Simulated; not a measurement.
# AlH3O (singlet): one geometry, many settings at distance Al1–O2 = 1.515 Å

Aim: run AlH3O (singlet) at one geometry under a spread of methods and options, and see what each costs and gives.

Method: the settings change from run to run; program: unnamed code, Gaussian basis.

23 further runs of the same task are left out: 2 for a mislabelled method, 10 for a known fault of the program, 7 that didn't finish, 4 set aside as unsound or not needed.

### Step 1. The geometry

The geometry derives from a PBE0/def2-TZVP stationary point (not a proven minimum). One bond is set to the value named and the two fragments are kept rigid.

5 atoms, charge 0, spin multiplicity 1.

Atoms are counted from 1 here; the program's logs count them from 0.

Bond lengths: Al1–O2 1.515 Å, Al1–H3 1.581 Å, Al1–H4 1.581 Å, O2–H5 0.944 Å. Angles: O2–Al1–H3 118.7°, O2–Al1–H4 118.7°, H3–Al1–H4 122.6°, Al1–O2–H5 180.0°.

### Step 2. CCSD on UHF/cc-pVDZ

Contents of in.yaml:

```yaml
crystal:
  periodic: [false, false, false]
  atoms:
    - {symbol: Al, position_ang: [0.000000, 0.000000, 0.547460]}
    - {symbol: O, position_ang: [0.000000, 0.000000, -0.967540]}
    - {symbol: H, position_ang: [0.000000, 1.386849, 1.307471]}
    - {symbol: H, position_ang: [0.000000, -1.386849, 1.307471]}
    - {symbol: H, position_ang: [0.000000, 0.000000, -1.911765]}
basis:
  gaussian: {orbitals: cc-pVDZ}
magnetization: {spin_polarized: true, initial_magnetization: 0}
correlation: {method: ccsd, electrons: outside_noble_gas}
```

Launch:

```sh
$ dft run in.yaml --threads 1 --pin off --events-out ev --progress --plain --max-ram 2393MiB
```

The log of the run:

```text
Functional definition: HF
  name "HF"
  cite "Fock, Z. Phys. 61, 126 (1930) doi:10.1007/BF01340294"
  parent pbe
  exchange = exact_x
  correlation = 0
437 factors; integrals over basis functions are off by at most 1.4e-3 eV
mean field evaluation 1: about -8665.4081 eV, gradient 2.6e1 eV
mean field evaluation 2: about -8665.4110 eV, gradient 2.6e1 eV
mean field evaluation 4: about -8667.8603 eV, gradient 1.2e0 eV
mean field evaluation 8: about -8667.8725 eV, gradient 2.4e-4 eV
mean field evaluation 16: about -8667.8725 eV, gradient 1.7e-6 eV
mean field -8667.87247821 eV, -318.5384382791 hartree, gradient 1.7e-6 eV, S^2 0.000000; 0 other end points of the search recorded, 0 dependent functions left out
6 core orbitals not correlated: weight in the atoms' cores, before any rotation towards them, 1.000 or more for the frozen orbitals, at most 0.000 for the correlated occupied ones
reference -8667.87247821 eV, -318.5384382791 hartree; 6, 6 occupied and 35, 35 virtual orbitals, 437 factors
second order -6.96292761 eV of doubles, -0.00000000 eV of singles
cycle   1  -7.28392689 eV  change   -3.2e-1 eV  update   6.5e-2
cycle   2  -7.49182760 eV  change   -2.1e-1 eV  update   2.0e-2
cycle   3  -7.54548174 eV  change   -5.4e-2 eV  update   1.0e-2
cycle   4  -7.54345647 eV  change    2.0e-3 eV  update   2.7e-3
cycle   5  -7.54296806 eV  change    4.9e-4 eV  update   9.8e-4
cycle   6  -7.54300897 eV  change   -4.1e-5 eV  update   2.6e-4
cycle   7  -7.54291187 eV  change    9.7e-5 eV  update   8.5e-5
cycle   8  -7.54290818 eV  change    3.7e-6 eV  update   2.0e-5
cycle   9  -7.54291226 eV  change   -4.1e-6 eV  update   5.8e-6
Total energy: -8675.41539046 eV, -318.8156351917 hartree
```

Run time: 0.54 s. Hardware: 1 thread of Arm Neoverse V2, shared host.

From the report: ⟨S²⟩ of the determinant 0.000 (pure singlet: 0.00); correlation -7.5429 eV; T1 0.012; largest double amplitude 0.05.

### Step 3. CISD/cc-pVDZ

in.yaml, as its differences from that of step 2:

```diff
@@ -10,3 +10,3 @@
   gaussian: {orbitals: cc-pVDZ}
-magnetization: {spin_polarized: true, initial_magnetization: 0}
-correlation: {method: ccsd, electrons: outside_noble_gas}
+correlation: {active_space: {ras: {orbitals: [6, 0, 35], electrons: 12, max_holes: 2, max_particles: 2}, fixed_orbitals: true}}
+accuracy: high
```

Launched as before.

The log of the run:

```text
Functional definition: HF
  name "HF"
  cite "Fock, Z. Phys. 61, 126 (1930) doi:10.1007/BF01340294"
  parent pbe
  exchange = exact_x
  correlation = 0
977 factors; integrals over basis functions are off by at most 3.9e-9 eV
mean field evaluation 1: about -8665.4008 eV, gradient 3.6e1 eV
mean field evaluation 2: about -8665.4097 eV, gradient 3.6e1 eV
mean field evaluation 4: about -8667.8605 eV, gradient 1.7e0 eV
mean field evaluation 8: about -8667.8727 eV, gradient 2.3e-4 eV
mean field -8667.87267367 eV, -318.5384454622 hartree, gradient 1.6e-8 eV, S^2 0.000000; 0 other end points of the search recorded, 0 dependent functions left out
reference -8667.87267367 eV, -318.5384454622 hartree; 12, 12 occupied and 35, 35 virtual orbitals, 977 factors
state -8674.89419956 eV, -318.7964817793 hartree
Total energy: -8674.89419956 eV, -318.7964817793 hartree
```

It took 1.2 s on 1 thread of Arm Neoverse V2, shared host.

From the report: 16,891 determinants.

### Step 4. CISD/6-31++G**

in.yaml, as its differences from that of step 3:

```diff
@@ -9,4 +9,3 @@
 basis:
-  gaussian: {orbitals: cc-pVDZ}
-correlation: {active_space: {ras: {orbitals: [6, 0, 35], electrons: 12, max_holes: 2, max_particles: 2}, fixed_orbitals: true}}
-accuracy: high
+  gaussian: {orbitals: "6-31++G**"}
+correlation: {active_space: {ras: {orbitals: [6, 0, 48], electrons: 12, max_holes: 2, max_particles: 2}, fixed_orbitals: true}}
```

Launched as before.

The log of the run:

```text
Functional definition: HF
  name "HF"
  cite "Fock, Z. Phys. 61, 126 (1930) doi:10.1007/BF01340294"
  parent pbe
  exchange = exact_x
  correlation = 0
515 factors; integrals over basis functions are off by at most 1.1e-3 eV
mean field evaluation 1: about -8664.7817 eV, gradient 4.1e1 eV
mean field evaluation 2: about -8664.7923 eV, gradient 4.1e1 eV
mean field evaluation 4: about -8667.8008 eV, gradient 2.0e0 eV
mean field evaluation 8: about -8667.8175 eV, gradient 2.6e-4 eV
mean field -8667.81750043 eV, -318.5364178832 hartree, gradient 4.5e-6 eV, S^2 0.000000; 0 other end points of the search recorded, 0 dependent functions left out
reference -8667.81750043 eV, -318.5364178832 hartree; 12, 12 occupied and 48, 48 virtual orbitals, 515 factors
state -8674.67965819 eV, -318.7885975295 hartree
Total energy: -8674.67965819 eV, -318.7885975295 hartree
```

Wall time 1.4 s (1 thread of Arm Neoverse V2, shared host).

From the report: 32,635 determinants.

### Step 5. MP2 on UHF/6-31G

in.yaml, as its differences from that of step 4:

```diff
@@ -9,3 +9,4 @@
 basis:
-  gaussian: {orbitals: "6-31++G**"}
-correlation: {active_space: {ras: {orbitals: [6, 0, 48], electrons: 12, max_holes: 2, max_particles: 2}, fixed_orbitals: true}}
+  gaussian: {orbitals: 6-31G}
+magnetization: {spin_polarized: true, initial_magnetization: 0}
+correlation: {method: mp2, electrons: valence}
```

Launched as before.

The log of the run:

```text
Functional definition: HF
  name "HF"
  cite "Fock, Z. Phys. 61, 126 (1930) doi:10.1007/BF01340294"
  parent pbe
  exchange = exact_x
  correlation = 0
312 factors; integrals over basis functions are off by at most 2.9e-4 eV
mean field evaluation 1: about -8663.7857 eV, gradient 2.5e1 eV
mean field evaluation 2: about -8663.7936 eV, gradient 2.5e1 eV
mean field evaluation 4: about -8666.1385 eV, gradient 1.0e0 eV
mean field evaluation 8: about -8666.1483 eV, gradient 8.0e-4 eV
mean field -8666.14827419 eV, -318.4750749500 hartree, gradient 1.5e-6 eV, S^2 0.000000; 0 other end points of the search recorded, 0 dependent functions left out
6 core orbitals not correlated: weight in the atoms' cores, before any rotation towards them, 1.000 or more for the frozen orbitals, at most 0.000 for the correlated occupied ones
reference -8666.14827419 eV, -318.4750749500 hartree; 6, 6 occupied and 16, 16 virtual orbitals, 312 factors
second order -4.27068645 eV of doubles, -0.00000000 eV of singles
Total energy: -8670.41896064 eV, -318.6320197825 hartree
```

Run time: 0.12 s. Hardware: 1 thread of Arm Neoverse V2, shared host.

From the report: ⟨S²⟩ of the determinant 0.000 (pure singlet: 0.00).

### Step 6. CCSDT(Q) on RHF/6-31G

in.yaml, as its differences from that of step 5:

```diff
@@ -10,3 +10,3 @@
   gaussian: {orbitals: 6-31G}
-magnetization: {spin_polarized: true, initial_magnetization: 0}
-correlation: {method: mp2, electrons: valence}
+magnetization: {spin_polarized: false}
+correlation: {method: ccsdt_q, electrons: outside_noble_gas}
```

The command is unchanged.

The log of the run (excerpt; [...] marks lines left out):

```text
Functional definition: HF
  name "HF"
  cite "Fock, Z. Phys. 61, 126 (1930) doi:10.1007/BF01340294"
  parent pbe
[...]
568 factors; integrals over basis functions are off by at most 1.1e-7 eV
[...]
mean field -8666.14847776 eV, -318.4750824313 hartree, gradient 2.2e-6 eV, S^2 0.000000; 0 other end points of the search recorded, 0 dependent functions left out
6 core orbitals not correlated: weight in the atoms' cores, before any rotation towards them, 1.000 or more for the frozen orbitals, at most 0.000 for the correlated occupied ones
reference -8666.14847776 eV, -318.4750824313 hartree; 6, 6 occupied and 16, 16 virtual orbitals, 568 factors
second order -4.27076781 eV of doubles, -0.00000000 eV of singles
cycle   1  -4.42115122 eV  change   -1.5e-1 eV  update   7.0e-2
[...]
cycle  13  -4.71886766 eV  change   -1.0e-6 eV  update   7.3e-7
perturbative correction -0.01401661 eV, -0.0005151009 hartree
Total energy: -8670.88136203 eV, -318.6490127201 hartree
```

Run time: 0.96 s. Hardware: 1 thread of Arm Neoverse V2, shared host.

From the report: correlation -4.7329 eV; T1 0.014; largest double amplitude 0.05.

### Step 7. CCSDT on UHF/6-31G

in.yaml, as its differences from that of step 6:

```diff
@@ -10,3 +10,5 @@
   gaussian: {orbitals: 6-31G}
-magnetization: {spin_polarized: false}
-correlation: {method: ccsdt_q, electrons: outside_noble_gas}
+magnetization: {spin_polarized: true, initial_magnetization: 0}
+correlation: {method: ccsdt, electrons: all}
+accuracy: high
+scf: {lower_state_search: full}
```

Launched as before.

The log of the run (excerpt; [...] marks lines left out):

```text
Functional definition: HF
  name "HF"
  cite "Fock, Z. Phys. 61, 126 (1930) doi:10.1007/BF01340294"
  parent pbe
[...]
608 factors; integrals over basis functions are off by at most 3.5e-9 eV
[...]
mean field -8666.14847782 eV, -318.4750824334 hartree, gradient 2.5e-8 eV, S^2 0.000000; 0 other end points of the search recorded, 0 dependent functions left out
reference -8666.14847782 eV, -318.4750824334 hartree; 12, 12 occupied and 16, 16 virtual orbitals, 608 factors
second order -4.39205206 eV of doubles, -0.00000000 eV of singles
cycle   1  -4.53417750 eV  change   -1.4e-1 eV  update   7.0e-2
[...]
cycle  21  -4.83547207 eV  change  -9.5e-10 eV  update  8.1e-10
Total energy: -8670.98394989 eV, -318.6527827544 hartree
```

Run time: 12 s. Hardware: 1 thread of Arm Neoverse V2, shared host; peak memory 0.34 GiB.

From the report: ⟨S²⟩ of the determinant 0.000 (pure singlet: 0.00); correlation -4.8355 eV; T1 0.010; largest double amplitude 0.05.

### Step 8. All runs side by side

Where basis and cores are those of an earlier RCCSDT(Q)/cc-pVDZ run (-8675.5630 eV), and the state is the same kind, the miss against it is given.

| level | correlated | functions | energy (eV) | from RCCSDT(Q) (meV) | time |
| --- | --- | --- | --- | --- | --- |
| CCSD on UHF/cc-pVDZ | outside noble gas | 47 | -8675.4154 | 147.6 | 0.54 s |
| CISD/cc-pVDZ | outside noble gas | 47 | -8674.8942 | 668.8 | 1.2 s |
| CISD/6-31++G** | outside noble gas | 60 | -8674.6797 |  | 1.4 s |
| MP2 on UHF/6-31G | valence | 28 | -8670.4190 |  | 0.12 s |
| CCSDT(Q) on RHF/6-31G | outside noble gas | 28 | -8670.8814 |  | 0.96 s |
| CCSDT on UHF/6-31G | all | 28 | -8670.9839 |  | 12 s |

### Step 9. Summary of results

| quantity | value |
| --- | --- |
| runs | 6 |
| quickest | MP2 on UHF/6-31G, 0.12 s |
| slowest | CCSDT on UHF/6-31G, 12 s |

What this shows: Total energies in different bases, with other cores or another treatment of relativity can't be set against each other. CCSDT on UHF/6-31G took 100 times as long as MP2 on UHF/6-31G; the jobs differ in more than the method. Among the correlated runs with a miss given, it spans +148 to +669 meV.
